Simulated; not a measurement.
**PH4 (quartet): inputs that go wrong**

2 inputs are run for PH4 (quartet) as typed; the log has to tell whether the result can be used and what must change.

Method: the settings change from run to run; program: unnamed code, Gaussian basis.

22 further runs of the same task are left out: 9 that didn't finish, 13 set aside as unsound or not needed.

## 1. The system

The geometry is a PBE0/def2-TZVP stationary point (not a proven minimum) of the parent state, kept for this charge and spin.

5 atoms, charge 0, spin multiplicity 4.

Atoms are counted from 1 here; the program's logs count them from 0.

Bond lengths: P1–H2 1.519 Å, P1–H3 1.410 Å, P1–H4 1.410 Å, P1–H5 1.519 Å. Angles: H2–P1–H3 92.8°, H2–P1–H4 92.8°, H2–P1–H5 171.2°, H3–P1–H4 99.8°, H3–P1–H5 92.8°, H4–P1–H5 92.8°.

## 2. Attempt 1

in.yaml reads:

```yaml
crystal:
  periodic: [false, false, false]
  atoms:
    - {symbol: P, position_ang: [0.045627, 0.000000, 0.000000]}
    - {symbol: H, position_ang: [0.161577, 0.000000, -1.514668]}
    - {symbol: H, position_ang: [-0.862630, 1.078238, 0.000000]}
    - {symbol: H, position_ang: [-0.862630, -1.078238, 0.000000]}
    - {symbol: H, position_ang: [0.161577, 0.000000, 1.514668]}
basis:
  gaussian: {orbitals: STO-3G, point_charges: [{charge: 1.00, position_ang: [4.606, 0.812, -0.315]}]}
magnetization: {spin_polarized: true, initial_magnetization: 3}
correlation: {method: ccsdt, electrons: all}
symmetry: c1
```

The run is started by

```bash
$ dft run in.yaml --threads 1 --pin off --events-out ev --progress --plain --max-ram 2393MiB
```

The log of the run:

```text
Error: YAML parse error: error: line 13 column 1: unknown field `symmetry`, expected one of crystal, accuracy, basis, kpoints, hamiltonian, magnetization, projection, total_charge, correlation, batch, efield, external_charges, scf, relax, neb, saddle, md, ramp, phonons, dielectric, real_time, elastic, magnetic_configurations, gw, evaluate, workflow, output, checkpoint, execution
  --> <input>:13:1
   |
11 | magnetization: {spin_polarized: true, initial_magnetization: 3}
12 | correlation: {method: ccsdt, electrons: all}
13 | symmetry: c1
   | ^ unknown field `symmetry`, expected one of crystal, accuracy, basis, kpoints, hamiltonian, magnetization, projection, total_charge, correlation, batch, efield, external_charges, scf, relax, neb, saddle, md, ramp, phonons, dielectric, real_time, elastic, magnetic_configurations, gw, evaluate, workflow, output, checkpoint, execution
```

Run time: 0.03 s. Hardware: 1 thread of Arm Neoverse V1, shared host.

Diagnosis: The run was refused. The input holds a key that the program doesn't read here. To mend it, remove it or spell it as the reference does.

## 3. Attempt 2

in.yaml reads:

```yaml
crystal:
  periodic: [false, false, false]
  atoms:
    - {symbol: P, position_ang: [0.045627, 0.000000, 0.000000]}
    - {symbol: H, position_ang: [0.161577, 0.000000, -1.514668]}
    - {symbol: H, position_ang: [-0.862630, 1.078238, 0.000000]}
    - {symbol: H, position_ang: [-0.862630, -1.078238, 0.000000]}
    - {symbol: H, position_ang: [0.161577, 0.000000, 1.514668]}
basis:
  gaussian: {orbitals: 6-31G, point_charges: [{charge: -0.50, position_ang: [3.729, -0.879, 0.757]}]}
magnetization: {spin_polarized: false, initial_magnetization: 3}
correlation: {method: mp2, frozen_orbitals: {P: 0}}
scf: {lower_state_search: off}
```

Launched as before.

The log of the run:

```text
Functional definition: HF
  name "HF"
  cite "Fock, Z. Phys. 61, 126 (1930) doi:10.1007/BF01340294"
  parent pbe
  exchange = exact_x
  correlation = 0
these checks for a lower state are left out or cut short: stability, starts, cluster_reference, orbital_swaps, neighbouring_geometries, increment
Error: "frozen_orbitals" has no count for H
```

Wall time 0.03 s (1 thread of Arm Neoverse V1, shared host).

Diagnosis: The run was refused. The frozen-orbital counts are incomplete or too large. Cure: leave frozen_orbitals out, or give each element a count that its core has.

## 4. Summary

```tsv
attempt	level	ended	cause	time
1	CCSDT on UHF/STO-3G	refused	the input holds a key that the program doesn't read here	0.03 s
2	MP2 on ROHF/6-31G	refused	the frozen-orbital counts are incomplete or too large	0.03 s
```

2 refused.
